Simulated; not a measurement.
**B₂H (quartet): one geometry, many settings at distance B1–B2 = 2.467 Å**

Aim: run B₂H (quartet) at one geometry under a spread of methods and options, and see what each costs and gives.

Method: the settings change from run to run; program: unnamed code, Gaussian basis.

22 further runs of the same task are left out: 15 that didn't finish, 7 set aside as unsound or not needed.

## (1) What is computed

The geometry derives from a PBE0/def2-TZVP stationary point (not a proven minimum). One bond is set to the value named and the two fragments are kept rigid.

3 atoms, charge 0, spin multiplicity 4.

Atoms are counted from 1 here; the program's logs count them from 0.

Bond lengths: B1–H3 1.178 Å.

## (2) CISD/6-31++G**

in.yaml reads:

```yaml
crystal:
  periodic: [false, false, false]
  atoms:
    - {symbol: B, position_ang: [0.000000, 0.000000, 0.429584]}
    - {symbol: B, position_ang: [0.000000, 0.000000, -2.037416]}
    - {symbol: H, position_ang: [0.000000, 0.000000, 1.607831]}
basis:
  gaussian: {orbitals: "6-31++G**"}
magnetization: {spin_polarized: false, initial_magnetization: 3}
correlation: {active_space: {ras: {orbitals: [2, 3, 37], electrons: 7, max_holes: 2, max_particles: 2}, fixed_orbitals: true}}
scf: {lower_state_search: full}
output: {forces: true}
```

Command:

```
dft run in.yaml --threads 1 --pin off --events-out ev --progress --plain --max-ram 2393MiB
```

The log of the run:

```text
Functional definition: HF
  name "HF"
  cite "Fock, Z. Phys. 61, 126 (1930) doi:10.1007/BF01340294"
  parent pbe
  exchange = exact_x
  correlation = 0
385 factors; integrals over basis functions are off by at most 1.4e-3 eV
mean field evaluation 1: about -1348.6246 eV, gradient 8.7e0 eV
mean field evaluation 2: about -1348.6296 eV, gradient 8.7e0 eV
mean field evaluation 4: about -1349.8613 eV, gradient 3.3e0 eV
mean field evaluation 8: about -1350.0183 eV, gradient 1.5e-1 eV
mean field evaluation 16: about -1350.0188 eV, gradient 7.3e-4 eV
mean field evaluation 32: about -1350.8046 eV, gradient 1.4e-4 eV
mean field evaluation 64: about -1350.7320 eV, gradient 8.9e-1 eV
mean field evaluation 96: about -1350.4027 eV, gradient 1.1e-4 eV
mean field evaluation 128: about -1350.0188 eV, gradient 6.3e-3 eV
mean field evaluation 160: about -1349.1555 eV, gradient 1.2e0 eV
mean field evaluation 192: about -1348.4286 eV, gradient 6.7e0 eV
mean field evaluation 224: about -1350.6488 eV, gradient 1.8e0 eV
mean field -1350.80463095 eV, -49.6411545792 hartree, gradient 2.5e-6 eV, S^2 3.750000; 18 other end points of the search recorded, 0 dependent functions left out
reference -1350.80463095 eV, -49.6411545792 hartree; 7, 4 occupied and 37, 40 virtual orbitals, 385 factors
state -1354.24189713 eV, -49.7674717814 hartree
the calculation of the forces begins
Total energy: -1354.24189713 eV, -49.7674717814 hartree
Atom 0 at     0.000000     0.000000     0.429584 Å, force     0.000000     0.000000    -2.498720 eV/Å
Atom 1 at     0.000000     0.000000    -2.037416 Å, force    -0.000000    -0.000000     2.432767 eV/Å
Atom 2 at     0.000000     0.000000     1.607831 Å, force    -0.000000     0.000000     0.065953 eV/Å
Dipole moment:    -0.000000    -0.000000     0.060192 e Å
```

Wall time 4.5 s (1 thread of Arm Neoverse V1, shared host).

From the report: 20,774 determinants.

## (3) CCSDT(Q)/B on ROHF/def2-SVP

in.yaml reads:

```yaml
crystal:
  periodic: [false, false, false]
  atoms:
    - {symbol: B, position_ang: [0.000000, 0.000000, 0.429584]}
    - {symbol: B, position_ang: [0.000000, 0.000000, -2.037416]}
    - {symbol: H, position_ang: [0.000000, 0.000000, 1.607831]}
basis:
  gaussian: {orbitals: def2-SVP}
magnetization: {spin_polarized: false, initial_magnetization: 3}
correlation: {method: ccsdt_q_b, electrons: outside_noble_gas}
```

Launched as before.

The log of the run (excerpt; [...] marks lines left out):

```text
Functional definition: HF
  name "HF"
  cite "Fock, Z. Phys. 61, 126 (1930) doi:10.1007/BF01340294"
  parent pbe
[...]
571 factors; integrals over basis functions are off by at most 2.0e-7 eV
[...]
mean field -1349.52712471 eV, -49.5942070907 hartree, gradient 1.6e-6 eV, S^2 3.750000; 17 other end points of the search recorded, 0 dependent functions left out
[...]
determinant -1349.52712471 eV, -49.5942070907 hartree, with singles and doubles -1353.21064957 eV, -49.7295741325 hartree
determinant -1349.12995167 eV, -49.5796112508 hartree, with singles and doubles -1352.61222536 eV, -49.7075824486 hartree
determinant -1348.97570720 eV, -49.5739428708 hartree, with singles and doubles -1352.89009815 eV, -49.7177940851 hartree
determinant -1348.78202647 eV, -49.5668252354 hartree, with singles and doubles -1353.00730696 eV, -49.7221014296 hartree
[...]
determinant -1348.71723859 eV, -49.5644443249 hartree, with singles and doubles -1353.20574141 eV, -49.7293937609 hartree
[...]
determinant -1348.41700705 eV, -49.5534110190 hartree, with singles and doubles -1353.12567550 eV, -49.7264513929 hartree
determinant -1348.41700705 eV, -49.5534110190 hartree, with singles and doubles -1353.13637715 eV, -49.7268446714 hartree
2 core orbitals not correlated: weight in the atoms' cores, before any rotation towards them, 1.000 or more for the frozen orbitals, at most 0.000 for the correlated occupied ones
reference -1348.71723859 eV, -49.5644443249 hartree; 5, 2 occupied and 26, 29 virtual orbitals, 571 factors
second order -3.24196028 eV of doubles, -0.04221118 eV of singles
cycle   1  -3.80640346 eV  change   -7.4e-1 eV  update   1.2e-1
[...]
cycle  26  -4.87177534 eV  change   -9.2e-8 eV  update   3.6e-7
perturbative correction -0.03818475 eV, -0.0014032639 hartree
WARN: these amplitudes may be one of several solutions (largest doubles amplitude 0.33, level shift 1.31 eV)
Total energy: -1353.62719869 eV, -49.7448820305 hartree
```

It took 8.5 s on 1 thread of Arm Neoverse V1, shared host.

From the report: correlation -4.9100 eV; T1 0.089; largest double amplitude 0.33. The report flags that the cluster equations may have other roots.

## (4) CISD/STO-3G

in.yaml, as its differences from that of step 3:

```diff
@@ -7,4 +7,5 @@
 basis:
-  gaussian: {orbitals: def2-SVP}
+  gaussian: {orbitals: STO-3G}
 magnetization: {spin_polarized: false, initial_magnetization: 3}
-correlation: {method: ccsdt_q_b, electrons: outside_noble_gas}
+correlation: {active_space: {ras: {orbitals: [2, 3, 4], electrons: 7, max_holes: 2, max_particles: 2}, fixed_orbitals: true}}
+scf: {lower_state_search: light}
```

Same command.

The log of the run:

```text
Functional definition: HF
  name "HF"
  cite "Fock, Z. Phys. 61, 126 (1930) doi:10.1007/BF01340294"
  parent pbe
  exchange = exact_x
  correlation = 0
135 factors; integrals over basis functions are off by at most 1.5e-4 eV
mean field evaluation 1: about -1327.3521 eV, gradient 7.6e0 eV
mean field evaluation 2: about -1327.3651 eV, gradient 7.6e0 eV
mean field evaluation 4: about -1328.1695 eV, gradient 4.7e0 eV
mean field evaluation 8: about -1328.4448 eV, gradient 2.6e-1 eV
mean field evaluation 16: about -1329.0465 eV, gradient 7.5e0 eV
mean field evaluation 32: about -1330.6955 eV, gradient 1.9e-4 eV
mean field evaluation 64: about -1330.6954 eV, gradient 3.9e-3 eV
mean field evaluation 96: about -1330.2191 eV, gradient 1.5e0 eV
mean field -1330.87280353 eV, -48.9086734316 hartree, gradient 1.3e-6 eV, S^2 3.750000; 14 other end points of the search recorded, 0 dependent functions left out
reference -1330.87280353 eV, -48.9086734316 hartree; 7, 4 occupied and 4, 7 virtual orbitals, 135 factors
state -1332.83597186 eV, -48.9808185371 hartree
Total energy: -1332.83597186 eV, -48.9808185371 hartree
```

It took 0.18 s on 1 thread of Arm Neoverse V1, shared host.

From the report: 261 determinants.

## (5) MRCISD+Q(3,6)/cc-pVDZ

in.yaml reads:

```yaml
crystal:
  periodic: [false, false, false]
  atoms:
    - {symbol: B, position_ang: [0.000000, 0.000000, 0.429584]}
    - {symbol: B, position_ang: [0.000000, 0.000000, -2.037416]}
    - {symbol: H, position_ang: [0.000000, 0.000000, 1.607831]}
basis:
  gaussian: {orbitals: cc-pVDZ}
magnetization: {spin_polarized: false, initial_magnetization: 3}
correlation: {method: fic_mrcisd_q, electrons: valence, active_space: {window: {electrons: 3, orbitals: 6}, states: [{multiplicity: 4, weights: [0.5, 1]}], root: 0}}
```

Launched as before.

The log of the run (excerpt; [...] marks lines left out):

```text
Functional definition: HF
  name "HF"
  cite "Fock, Z. Phys. 61, 126 (1930) doi:10.1007/BF01340294"
  parent pbe
[...]
574 factors; integrals over basis functions are off by at most 1.9e-7 eV
[...]
mean field -1350.92054189 eV, -49.6454142278 hartree, gradient 2.5e-6 eV, S^2 3.750000; 12 other end points of the search recorded, 0 dependent functions left out
reference -1350.92054189 eV, -49.6454142278 hartree; 7, 4 occupied and 26, 29 virtual orbitals, 574 factors
state -1351.37382324 eV, -49.6620720101 hartree
state -1350.50724861 eV, -49.6302259795 hartree
contracted CI cycle   1: correlation 0.00000000 eV, 0.0000000000 hartree, residual 1.19e1 eV
contracted CI cycle   2: correlation -3.10890399 eV, -0.1142501142 hartree, residual 2.54e0 eV
contracted CI cycle   3: correlation -3.30413437 eV, -0.1214246983 hartree, residual 1.25e0 eV
[...]
contracted CI cycle   3: correlation -3.29111776 eV, -0.1209463467 hartree, residual 1.12e0 eV
contracted CI cycle   4: correlation -3.33021040 eV, -0.1223829751 hartree, residual 3.93e-1 eV
contracted CI cycle   5: correlation -3.33404366 eV, -0.1225238447 hartree, residual 1.03e-1 eV
contracted CI cycle   6: correlation -3.33430995 eV, -0.1225336306 hartree, residual 3.16e-2 eV
contracted CI cycle   7: correlation -3.33433739 eV, -0.1225346388 hartree, residual 1.14e-2 eV
contracted CI cycle   8: correlation -3.33434241 eV, -0.1225348236 hartree, residual 5.84e-3 eV
contracted CI cycle   9: correlation -3.33434347 eV, -0.1225348624 hartree, residual 2.19e-3 eV
contracted CI cycle  10: correlation -3.33434359 eV, -0.1225348667 hartree, residual 7.52e-4 eV
contracted CI cycle  11: correlation -3.33434360 eV, -0.1225348672 hartree, residual 2.70e-4 eV
state -1350.50724861 eV, -49.6302259795 hartree; corrected -1354.22493673 eV, -49.7668484982 hartree
Total energy: -1355.12277428 eV, -49.7998434196 hartree
```

Run time: 1.8 s. Hardware: 1 thread of Arm Neoverse V1, shared host.

From the report: 8 determinants; active occupations (of the averaged states) 0.99, 0.84, 0.61, 0.39, 0.16, 0.01.

## (6) CCSDT(Q)/B on UHF/def2-SVP

in.yaml reads:

```yaml
crystal:
  periodic: [false, false, false]
  atoms:
    - {symbol: B, position_ang: [0.000000, 0.000000, 0.429584]}
    - {symbol: B, position_ang: [0.000000, 0.000000, -2.037416]}
    - {symbol: H, position_ang: [0.000000, 0.000000, 1.607831]}
basis:
  gaussian: {orbitals: def2-SVP}
magnetization: {spin_polarized: true, initial_magnetization: 3}
hamiltonian: {pseudopotentials: {relativity: none}}
correlation: {method: ccsdt_q_b, electrons: valence}
```

The command is unchanged.

The log of the run (excerpt; [...] marks lines left out):

```text
Functional definition: HF
  name "HF"
  cite "Fock, Z. Phys. 61, 126 (1930) doi:10.1007/BF01340294"
  parent pbe
[...]
571 factors; integrals over basis functions are off by at most 2.0e-7 eV
[...]
mean field -1349.88923797 eV, -49.6075145076 hartree, gradient 1.9e-6 eV, S^2 3.862671; 20 other end points of the search recorded, 0 dependent functions left out
determinant -1349.88923797 eV, -49.6075145076 hartree, with singles and doubles -1353.20167261 eV, -49.7292442354 hartree
determinant -1349.54428220 eV, -49.5948376168 hartree, with singles and doubles -1352.61258358 eV, -49.7075956129 hartree
determinant -1348.93597714 eV, -49.5724828184 hartree, with singles and doubles -1353.21089438 eV, -49.7295831291 hartree
determinant -1348.86439459 eV, -49.5698522081 hartree, with singles and doubles -1353.05006167 eV, -49.7236726360 hartree
[...]
determinant -1348.01553323 eV, -49.5386571285 hartree, with singles and doubles -1351.26225950 eV, -49.6579721182 hartree
determinant -1347.06992395 eV, -49.5039066284 hartree, with singles and doubles -1351.96388938 eV, -49.6837565407 hartree
determinant -1347.04026876 eV, -49.5028168203 hartree, with singles and doubles -1351.96030487 eV, -49.6836248122 hartree
determinant -1346.87008289 eV, -49.4965626047 hartree, with singles and doubles -1351.08046335 eV, -49.6512912327 hartree
2 core orbitals not correlated: weight in the atoms' cores, before any rotation towards them, 1.000 or more for the frozen orbitals, at most 0.000 for the correlated occupied ones
reference -1349.88923797 eV, -49.6075145076 hartree; 5, 2 occupied and 26, 29 virtual orbitals, 571 factors
second order -2.20908052 eV of doubles, -0.00000000 eV of singles
cycle   1  -2.76296431 eV  change   -5.5e-1 eV  update   8.6e-2
[...]
cycle  32  -3.71076641 eV  change   -2.2e-7 eV  update   1.8e-7
perturbative correction -0.03846392 eV, -0.0014135231 hartree
Total energy: -1353.63846830 eV, -49.7452961810 hartree
```

It took 11 s on 1 thread of Arm Neoverse V1, shared host.

From the report: ⟨S²⟩ of the determinant 3.863 (pure quartet: 3.75); correlation -3.7492 eV; T1 0.148; largest double amplitude 0.47.

[end of part 1 of 2]
